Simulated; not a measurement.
# C₅H₆: a spread of methods and bases

Aim: run C₅H₆ under a spread of inputs, and see what each costs and gives.

The runs use an electronic-structure code, Gaussian basis; the settings change from run to run.

## (1) The geometry

The structure was relaxed beforehand with PBE0-D4 in a triple-zeta def2 set.

SMILES `CC1=CC=C1`, 11 atoms, charge 0, spin multiplicity 1.

Atoms are counted from 1 here; the program's logs count them from 0.

Bond lengths: C1–C2 1.469 Å, C1–H6 1.096 Å, C1–H7 1.092 Å, C1–H8 1.096 Å, C2–C3 1.332 Å, C2–C5 1.575 Å, C3–C4 1.559 Å, C3–H9 1.081 Å, C4–C5 1.328 Å, C4–H10 1.082 Å, C5–H11 1.081 Å. Angles: C2–C1–H6 110.9°, C2–C1–H7 111.2°, C2–C1–H8 110.9°, H6–C1–H7 108.6°, H6–C1–H8 106.4°, H7–C1–H8 108.6°, C1–C2–C3 137.3°, C1–C2–C5 132.9°, C3–C2–C5 89.8°, C2–C3–C4 90.1°, C2–C3–H9 134.8°, C4–C3–H9 135.1°, C3–C4–C5 90.6°, C3–C4–H10 134.6°, C5–C4–H10 134.8°, C2–C5–C4 89.5°, C2–C5–H11 135.2°, C4–C5–H11 135.3°.

## (2) RPBE/6-31G

This run has multiplicity 3, D4 dispersion.

in.yaml reads:

```yaml
crystal:
  periodic: [false, false, false]
  atoms:
    - {symbol: C, position_ang: [-1.659536, 0.098621, 0.117099]}
    - {symbol: C, position_ang: [-0.194296, -0.007898, 0.098630]}
    - {symbol: C, position_ang: [0.781459, -0.238127, 0.975222]}
    - {symbol: C, position_ang: [1.838055, -0.112312, -0.164179]}
    - {symbol: C, position_ang: [0.875694, 0.118635, -1.050072]}
    - {symbol: H, position_ang: [-1.985181, 1.082844, -0.239384]}
    - {symbol: H, position_ang: [-2.053688, -0.054805, 1.123339]}
    - {symbol: H, position_ang: [-2.114488, -0.640242, -0.552869]}
    - {symbol: H, position_ang: [0.820473, -0.431926, 2.038333]}
    - {symbol: H, position_ang: [2.916214, -0.184174, -0.211902]}
    - {symbol: H, position_ang: [0.840694, 0.312182, -2.113418]}
basis:
  gaussian: {orbitals: 6-31G}
magnetization: {spin_polarized: true, initial_magnetization: 2}
hamiltonian: {xc: {name: RPBE}, dispersion: d4}
output: {forces: true}
```

Command:

```sh
$ dft run in.yaml --threads 2 --pin off --events-out ev --progress --plain --max-ram 4352MiB
```

What it wrote (excerpt; [...] marks lines left out):

```text
Functional definition: RPBE
  name "RPBE"
  cite "Hammer, Hansen & Nørskov, Phys. Rev. B 59, 7413 (1999) doi:10.1103/PhysRevB.59.7413"
  cite "Perdew, Burke & Ernzerhof, Phys. Rev. Lett. 77, 3865 (1996) doi:10.1103/PhysRevLett.77.3865"
[...]
827 factors; integrals over basis functions are off by at most 2.4e-4 eV
[...]
mean field -5276.93122453 eV, -193.9236456690 hartree, gradient 2.0e-5 eV, S^2 2.002708; 0 other end points of the search recorded, 0 dependent functions left out
[...]
reference -5276.93124620 eV, -193.9236464655 hartree; 19, 17 occupied and 38, 40 virtual orbitals, 827 factors
Total energy: -5277.75448153 eV, -193.9538998059 hartree
Atom 0 at    -1.659536     0.098621     0.117099 Å, force    -0.082125     0.009944    -0.020000 eV/Å
Atom 1 at    -0.194296    -0.007898     0.098630 Å, force    -2.967812     1.434457    -6.756058 eV/Å
Atom 2 at     0.781459    -0.238127     0.975222 Å, force     6.898931    -0.932517     2.326450 eV/Å
Atom 3 at     1.838055    -0.112312    -0.164179 Å, force     3.459575    -1.447016     6.619936 eV/Å
Atom 4 at     0.875694     0.118635    -1.050072 Å, force    -6.848074     0.946152    -2.424972 eV/Å
Atom 5 at    -1.985181     1.082844    -0.239384 Å, force    -0.209799     0.338183    -0.070229 eV/Å
Atom 6 at    -2.053688    -0.054805     1.123339 Å, force    -0.229704    -0.049446     0.366855 eV/Å
Atom 7 at    -2.114488    -0.640242    -0.552869 Å, force    -0.253719    -0.257761    -0.178698 eV/Å
Atom 8 at     0.820473    -0.431926     2.038333 Å, force     0.079703    -0.058455     0.292140 eV/Å
Atom 9 at     2.916214    -0.184174    -0.211902 Å, force     0.259572    -0.039564     0.112125 eV/Å
Atom 10 at     0.840694     0.312182    -2.113418 Å, force    -0.106547     0.056024    -0.267549 eV/Å
Dipole moment:    -0.131616     0.010177    -0.001227 e Å
```

It took 1.9 s on 2 threads of Arm Neoverse V1, shared host.

Largest force 7.608 eV/Å, dipole 0.63 D, ⟨S²⟩ 2.003.

## (3) PBEsol/6-31G

Options: finite nuclei, D3(BJ) with three-body dispersion.

in.yaml: that of step 2 with these lines changed.

```diff
@@ -15,5 +15,3 @@
 basis:
-  gaussian: {orbitals: 6-31G}
-magnetization: {spin_polarized: true, initial_magnetization: 2}
-hamiltonian: {xc: {name: RPBE}, dispersion: d4}
-output: {forces: true}
+  gaussian: {orbitals: 6-31G, nuclear_model: gaussian}
+hamiltonian: {xc: {name: PBEsol}, dispersion: d3bjatm}
```

Launched as before.

What it wrote:

```text
Functional definition: PBEsol
  name "PBEsol"
  cite "Perdew et al., Phys. Rev. Lett. 100, 136406 (2008) doi:10.1103/PhysRevLett.100.136406"
  cite "Perdew, Burke & Ernzerhof, Phys. Rev. Lett. 77, 3865 (1996) doi:10.1103/PhysRevLett.77.3865"
  parent pbesol
  exchange = pbesol_x
  correlation = pbesol_c
827 factors; integrals over basis functions are off by at most 2.4e-4 eV
mean field evaluation 1: about -5239.8939 eV, gradient 5.3e1 eV
mean field evaluation 2: about -5235.5241 eV, gradient 6.6e1 eV
mean field evaluation 4: about -5247.4525 eV, gradient 7.5e0 eV
mean field evaluation 8: about -5247.5908 eV, gradient 2.1e-1 eV
mean field -5247.59096451 eV, -192.8454110010 hartree, gradient 2.2e-5 eV, S^2 0.000000; 0 other end points of the search recorded, 0 dependent functions left out
reference -5247.59098593 eV, -192.8454117879 hartree; 18, 18 occupied and 39, 39 virtual orbitals, 827 factors
Total energy: -5247.66787553 eV, -192.8482374286 hartree
```

Run time: 0.9 s. Hardware: 2 threads of Arm Neoverse V1, shared host.

## (4) SPW92/6-31++G**

Set apart from the defaults: a point charge of 0.50 e beside it.

in.yaml: that of step 3 with these lines changed.

```diff
@@ -15,3 +15,4 @@
 basis:
-  gaussian: {orbitals: 6-31G, nuclear_model: gaussian}
-hamiltonian: {xc: {name: PBEsol}, dispersion: d3bjatm}
+  gaussian: {orbitals: "6-31++G**", point_charges: [{charge: 0.50, position_ang: [5.452, -0.238, 0.325]}]}
+hamiltonian: {xc: {name: SPW92}}
+output: {forces: true}
```

Launched as before.

What it wrote (excerpt; [...] marks lines left out):

```text
Functional definition: SPW92
  name "SPW92"
  cite "Dirac, Proc. Camb. Phil. Soc. 26, 376 (1930) doi:10.1017/S0305004100016108"
  cite "Slater, Phys. Rev. 81, 385 (1951) doi:10.1103/PhysRev.81.385"
  cite "Perdew & Wang, Phys. Rev. B 45, 13244 (1992) doi:10.1103/PhysRevB.45.13244"
[...]
1326 factors; their error is unknown
[...]
mean field -5229.83349205 eV, -192.1928359243 hartree, gradient 3.4e-5 eV, S^2 0.000000; 0 other end points of the search recorded, 0 dependent functions left out
[...]
reference -5229.83356852 eV, -192.1928387345 hartree; 18, 18 occupied and 113, 113 virtual orbitals, 1326 factors
Total energy: -5229.83356852 eV, -192.1928387345 hartree
Atom 0 at    -1.659536     0.098621     0.117099 Å, force     0.644884    -0.046120    -0.021811 eV/Å
Atom 1 at    -0.194296    -0.007898     0.098630 Å, force    -0.595251     0.115838    -0.394959 eV/Å
Atom 2 at     0.781459    -0.238127     0.975222 Å, force     0.557971    -0.047426     0.044722 eV/Å
Atom 3 at     1.838055    -0.112312    -0.164179 Å, force    -0.244191    -0.077785     0.608863 eV/Å
Atom 4 at     0.875694     0.118635    -1.050072 Å, force    -0.392063     0.052933    -0.115259 eV/Å
Atom 5 at    -1.985181     1.082844    -0.239384 Å, force    -0.136258     0.357165    -0.145576 eV/Å
Atom 6 at    -2.053688    -0.054805     1.123339 Å, force    -0.144228    -0.058147     0.380086 eV/Å
Atom 7 at    -2.114488    -0.640242    -0.552869 Å, force    -0.182645    -0.260404    -0.257105 eV/Å
Atom 8 at     0.820473    -0.431926     2.038333 Å, force     0.003267    -0.088673     0.480280 eV/Å
Atom 9 at     2.916214    -0.184174    -0.211902 Å, force     0.527382    -0.040194    -0.093370 eV/Å
Atom 10 at     0.840694     0.312182    -2.113418 Å, force    -0.028418     0.088625    -0.486837 eV/Å
Dipole moment:    -0.370278     0.028692    -0.043692 e Å
```

It took 1.8 s on 2 threads of Arm Neoverse V1, shared host.

Largest force 0.724 eV/Å, dipole 1.80 D.

## (5) revPBE/6-31G

This run has finite nuclei, high accuracy, the search for lower states set to off.

in.yaml: that of step 4 with these lines changed.

```diff
@@ -15,4 +15,6 @@
 basis:
-  gaussian: {orbitals: "6-31++G**", point_charges: [{charge: 0.50, position_ang: [5.452, -0.238, 0.325]}]}
-hamiltonian: {xc: {name: SPW92}}
+  gaussian: {orbitals: 6-31G, nuclear_model: gaussian}
+hamiltonian: {xc: {name: revPBE}}
+accuracy: high
+scf: {lower_state_search: off}
 output: {forces: true}
```

The command is unchanged.

What it wrote (excerpt; [...] marks lines left out):

```text
Functional definition: revPBE
  name "revPBE"
  cite "Zhang & Yang, Phys. Rev. Lett. 80, 890 (1998) doi:10.1103/PhysRevLett.80.890"
  cite "Perdew, Burke & Ernzerhof, Phys. Rev. Lett. 77, 3865 (1996) doi:10.1103/PhysRevLett.77.3865"
[...]
1517 factors; integrals over basis functions are off by at most 3.3e-9 eV
[...]
mean field -5276.37184886 eV, -193.9030889921 hartree, gradient 2.3e-8 eV, S^2 0.000000; 0 other end points of the search recorded, 0 dependent functions left out
[...]
reference -5276.37185185 eV, -193.9030891023 hartree; 18, 18 occupied and 39, 39 virtual orbitals, 1517 factors
Total energy: -5276.37185185 eV, -193.9030891023 hartree
Atom 0 at    -1.659536     0.098621     0.117099 Å, force    -0.103116     0.007394     0.001006 eV/Å
Atom 1 at    -0.194296    -0.007898     0.098630 Å, force    -1.221605     0.170352    -0.438272 eV/Å
Atom 2 at     0.781459    -0.238127     0.975222 Å, force     0.646975    -0.309379     1.449359 eV/Å
Atom 3 at     1.838055    -0.112312    -0.164179 Å, force     1.514442    -0.196824     0.467631 eV/Å
Atom 4 at     0.875694     0.118635    -1.050072 Å, force    -0.524879     0.305555    -1.482931 eV/Å
Atom 5 at    -1.985181     1.082844    -0.239384 Å, force    -0.190487     0.365078    -0.121879 eV/Å
Atom 6 at    -2.053688    -0.054805     1.123339 Å, force    -0.202775    -0.047603     0.346875 eV/Å
Atom 7 at    -2.114488    -0.640242    -0.552869 Å, force    -0.237849    -0.268154    -0.236500 eV/Å
Atom 8 at     0.820473    -0.431926     2.038333 Å, force     0.043519    -0.058638     0.308441 eV/Å
Atom 9 at     2.916214    -0.184174    -0.211902 Å, force     0.316782    -0.027666     0.021991 eV/Å
Atom 10 at     0.840694     0.312182    -2.113418 Å, force    -0.041009     0.059885    -0.315722 eV/Å
Dipole moment:    -0.105003     0.011864    -0.021620 e Å
Checks for a lower state left out: stability, starts, cluster_reference, orbital_swaps, neighbouring_geometries, increment
```

Wall time 2.9 s (2 threads of Arm Neoverse V1, shared host).

Largest force 1.617 eV/Å, dipole 0.52 D.

## (6) PBE/def2-TZVP

This run has D4 dispersion, the search for lower states set to light.

in.yaml: that of step 5 with these lines changed.

```diff
@@ -15,6 +15,5 @@
 basis:
-  gaussian: {orbitals: 6-31G, nuclear_model: gaussian}
-hamiltonian: {xc: {name: revPBE}}
-accuracy: high
-scf: {lower_state_search: off}
+  gaussian: {orbitals: def2-TZVP}
+hamiltonian: {xc: {name: PBE}, dispersion: d4}
+scf: {lower_state_search: light}
 output: {forces: true}
```

The command is unchanged.

What it wrote (excerpt; [...] marks lines left out):

```text
Functional definition: PBE
  name "PBE"
  cite "Perdew, Burke & Ernzerhof, Phys. Rev. Lett. 77, 3865 (1996) doi:10.1103/PhysRevLett.77.3865"
  parent pbe
[...]
1164 factors; their error is unknown
[...]
mean field -5273.81683643 eV, -193.8091940174 hartree, gradient 8.0e-6 eV, S^2 0.000000; 0 other end points of the search recorded, 0 dependent functions left out
[...]
reference -5273.81687898 eV, -193.8091955809 hartree; 18, 18 occupied and 173, 173 virtual orbitals, 1164 factors
Total energy: -5274.02269281 eV, -193.8167590998 hartree
Atom 0 at    -1.659536     0.098621     0.117099 Å, force     0.113568    -0.013256     0.024797 eV/Å
Atom 1 at    -0.194296    -0.007898     0.098630 Å, force    -0.528610     0.073598    -0.185733 eV/Å
Atom 2 at     0.781459    -0.238127     0.975222 Å, force     0.294834    -0.095369     0.403833 eV/Å
Atom 3 at     1.838055    -0.112312    -0.164179 Å, force     0.413036    -0.071112     0.225305 eV/Å
Atom 4 at     0.875694     0.118635    -1.050072 Å, force    -0.231939     0.094068    -0.427052 eV/Å
Atom 5 at    -1.985181     1.082844    -0.239384 Å, force    -0.097461     0.220145    -0.094204 eV/Å
Atom 6 at    -2.053688    -0.054805     1.123339 Å, force    -0.101446    -0.032805     0.224089 eV/Å
Atom 7 at    -2.114488    -0.640242    -0.552869 Å, force    -0.125765    -0.157195    -0.162331 eV/Å
Atom 8 at     0.820473    -0.431926     2.038333 Å, force     0.009518    -0.047638     0.261342 eV/Å
Atom 9 at     2.916214    -0.184174    -0.211902 Å, force     0.265213    -0.018262    -0.008886 eV/Å
Atom 10 at     0.840694     0.312182    -2.113418 Å, force    -0.010949     0.047825    -0.261160 eV/Å
Dipole moment:    -0.114132     0.011222    -0.014353 e Å
```

Wall time 3.2 s (2 threads of Arm Neoverse V1, shared host).

Largest force 0.565 eV/Å, dipole 0.56 D.

(Part 1 of 2 ends here.)
